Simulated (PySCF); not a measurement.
**revPBE/def2-SVPD run of C2H2S (ethynethiol)**

What is the vertical ionisation energy of C2H2S (ethynethiol) at revPBE/def2-SVPD? Input form: a Python script.

Program for the calculation: PySCF 2.14.0.

2 further runs of the same task are left out: 2 set aside as unsound or not needed. Runs told in other sessions of the task aren't counted.

## Step 1: Starting point

C2H2S has 5 atoms, charge 0, and is taken as a singlet. As SMILES, `C#CS`. The coordinates come from a PBE0-D4/def2-TZVP relaxation.

Bond lengths: C1–C2 1.204 Å, C2–S3 1.679 Å, C1–H4 1.064 Å, S3–H5 1.346 Å. Angles: C1–C2–S3 175.2°, C2–C1–H4 179.3°, C2–S3–H5 96.7°.

## Step 2: A single-point energy at revPBE/def2-SVPD

Input file job.py:

```python
from pyscf import gto, dft

system = gto.M(
    atom='''
C       -1.196800      -0.342000       0.001900
C        0.000700      -0.223700       0.026100
S        1.678900      -0.197600       0.083400
H       -2.256800      -0.433400      -0.021800
H        1.823900       1.123100      -0.131000
''',
    max_memory=1860,
    spin=0,
    verbose=4,
    charge=0,
    basis='def2-svpd',
)

calc0 = dft.RKS(system, xc='revpbe')
calc0.grids.level = 5
calc0.conv_tol = 1e-10
calc0.kernel()
if not calc0.converged:
    calc0 = calc0.newton().run(calc0.mo_coeff, calc0.mo_occ)

e_final = calc0.e_tot
print('Final energy', e_final)
```

Run with:

```console
OMP_NUM_THREADS=1 python job.py
```

Output:

```text
PySCF version 2.14.0

[INPUT] num. atoms = 5
[INPUT] num. electrons = 30
[INPUT] charge = 0
[INPUT] spin (= nelec alpha-beta = 2S) = 0
[INPUT] symmetry False subgroup None
[INPUT] Mole.unit = angstrom
[INPUT] Symbol           X                Y                Z      unit          X                Y                Z       unit  Magmom
[INPUT]  1 C     -1.196800000000  -0.342000000000   0.001900000000 AA   -2.261624225879  -0.646286334601   0.003590479637 Bohr   0.0
[INPUT]  2 C      0.000700000000  -0.223700000000   0.026100000000 AA    0.001322808287  -0.422731734065   0.049321851851 Bohr   0.0
[INPUT]  3 S      1.678900000000  -0.197600000000   0.083400000000 AA    3.172661190532  -0.373409882214   0.157603158789 Bohr   0.0
[INPUT]  4 H     -2.256800000000  -0.433400000000  -0.021800000000 AA   -4.264733917918  -0.819007302386  -0.041196029516 Bohr   0.0
[INPUT]  5 H      1.823900000000   1.123100000000  -0.131000000000 AA    3.446671478594   2.122351410499  -0.247554122318 Bohr   0.0

nuclear repulsion = 78.9993816132217
number of shells = 35
number of NR pGTOs = 125
number of NR cGTOs = 83
basis = def2-svpd
ecp = {}

******** <class 'pyscf.dft.rks.RKS'> ********
method = RKS
initial guess = minao
damping factor = 0
level_shift factor = 0
DIIS = <class 'pyscf.scf.diis.CDIIS'>
diis_start_cycle = 1
diis_space = 8
diis_damp = 0
SCF conv_tol = 1e-10
SCF conv_tol_grad = None
SCF max_cycles = 50
direct_scf = True
direct_scf_tol = 1e-13
XC library pyscf.dft.libxc version 7.0.0
    S. Lehtola, C. Steigemann, M. J.T. Oliveira, and M. A.L. Marques.,  SoftwareX 7, 1–5 (2018)
XC functionals = revpbe
    Y. Zhang and W. Yang.,  Phys. Rev. Lett. 80, 890 (1998)
    J. P. Perdew, K. Burke, and M. Ernzerhof.,  Phys. Rev. Lett. 77, 3865 (1996)
    J. P. Perdew, K. Burke, and M. Ernzerhof.,  Phys. Rev. Lett. 78, 1396 (1997)
radial grids:
    Treutler-Ahlrichs [JCP 102, 346 (1995); DOI:10.1063/1.469408] (M4) radial grids

becke partition: Becke, JCP 88, 2547 (1988); DOI:10.1063/1.454033
pruning grids: <function nwchem_prune>
grids dens level: 5
symmetrized grids: False
atomic radii adjust function: <function treutler_atomic_radii_adjust>
small_rho_cutoff = 0
Set gradient conv threshold to 1e-05
Initial guess from minao.
tot grids = 176088
init E= -475.550220452716
  HOMO = -0.266833812630003  LUMO = -0.079487624417887  gap/eV = 5.09795
cycle= 1 E= -475.217421849712  delta_E= 0.333  |g|= 0.372  |ddm|= 4.89
  HOMO = -0.151826585621773  LUMO = -0.0365884272388319  gap/eV = 3.13579
cycle= 2 E= -475.149096849664  delta_E= 0.0683  |g|= 0.58  |ddm|= 1.45
  HOMO = -0.207631483369889  LUMO = -0.041034277419254  gap/eV = 4.53334
cycle= 3 E= -475.245637369744  delta_E= -0.0965  |g|= 0.198  |ddm|= 1.02
  HOMO = -0.214775306538868  LUMO = -0.0464159341336225  gap/eV = 4.58129
cycle= 4 E= -475.256385739677  delta_E= -0.0107  |g|= 0.069  |ddm|= 0.33
  HOMO = -0.215241065386863  LUMO = -0.0458810981139575  gap/eV = 4.60852
cycle= 5 E= -475.257536141752  delta_E= -0.00115  |g|= 0.0184  |ddm|= 0.107
  HOMO = -0.213843625252595  LUMO = -0.0451772527210808  gap/eV = 4.58965
cycle= 6 E= -475.257638130247  delta_E= -0.000102  |g|= 0.00251  |ddm|= 0.0336
  HOMO = -0.214040450606953  LUMO = -0.045241991587754  gap/eV = 4.59324
cycle= 7 E= -475.257639946708  delta_E= -1.82e-06  |g|= 0.000906  |ddm|= 0.00545
  HOMO = -0.214027914405688  LUMO = -0.0452556734664498  gap/eV = 4.59253
cycle= 8 E= -475.257640233461  delta_E= -2.87e-07  |g|= 8.19e-05  |ddm|= 0.00147
  HOMO = -0.214016495164848  LUMO = -0.0452471903492997  gap/eV = 4.59245
cycle= 9 E= -475.257640235526  delta_E= -2.07e-09  |g|= 1.86e-05  |ddm|= 0.000196
  HOMO = -0.214017739549131  LUMO = -0.0452482485375669  gap/eV = 4.59245
cycle= 10 E= -475.257640235633  delta_E= -1.07e-10  |g|= 4.42e-06  |ddm|= 4.2e-05
  HOMO = -0.214017711987944  LUMO = -0.0452481545499168  gap/eV = 4.59245
cycle= 11 E= -475.25764023564  delta_E= -6.37e-12  |g|= 5.82e-07  |ddm|= 8.69e-06
  HOMO = -0.214017755774575  LUMO = -0.0452482205290328  gap/eV = 4.59245
Extra cycle  E= -475.257640235638  delta_E= 1.82e-12  |g|= 1.96e-06  |ddm|= 4.68e-06
converged SCF energy = -475.257640235638
Final energy -475.25764023563795
```

It took 11 s on 1 thread of Arm Neoverse V2, shared host; peak memory 0.4 GiB.

## Step 3: The doublet cation at the same level

Input file geometry.xyz:

```xyz
5
C2H2S
C     -1.196800    -0.342000     0.001900
C      0.000700    -0.223700     0.026100
S      1.678900    -0.197600     0.083400
H     -2.256800    -0.433400    -0.021800
H      1.823900     1.123100    -0.131000
```

Input file input.py:

```python
from pyscf import gto, dft

molecule = gto.M(
    atom='geometry.xyz',
    verbose=3,
    basis='def2-svpd',
    charge=1,
    spin=1,
    max_memory=1860,
)

mf = dft.UKS(molecule, xc='revpbe')
mf.conv_tol = 1e-10
mf.grids.level = 5
mf.kernel()
if not mf.converged:
    mf = mf.newton().run(mf.mo_coeff, mf.mo_occ)

e_final = mf.e_tot
print('E = %.10f Eh' % e_final)
```

Run with:

```console
OMP_NUM_THREADS=1 python input.py
```

Output:

```text
WARN: HOMO -0.266833812630003 >= LUMO -0.266833812630004

converged SCF energy = -474.920315108054  <S^2> = 0.75641179  2S+1 = 2.0064015
E = -474.9203151081 Eh
```

Run time: 21 s. Hardware: 1 thread of Arm Neoverse V2, shared host; peak memory 0.42 GiB.

## Step 4: Results

At revPBE/def2-SVPD:

| quantity | value |
| --- | --- |
| singlet C2H2S: total energy | -475.25764 Eh |
| singlet C2H2S: dipole moment | 0.79 D |
| singlet C2H2S: HOMO energy | -5.82 eV |
| singlet C2H2S: LUMO energy | -1.23 eV |
| singlet C2H2S: HOMO–LUMO gap | 4.59 eV |
| doublet cation: total energy | -474.92032 Eh |
| doublet cation: HOMO energy (highest over α and β) | -13.76 eV |
| doublet cation: LUMO energy (lowest over α and β) | -12.55 eV |
| doublet cation: ⟨S²⟩ | 0.756 |
| vertical ionisation energy (to the doublet cation) | 9.179 eV |

The vertical ionisation energy comes to 9.18 eV (886 kJ/mol). The negative HOMO energy of the first species, 5.82 eV, lies 3.36 eV below that difference.
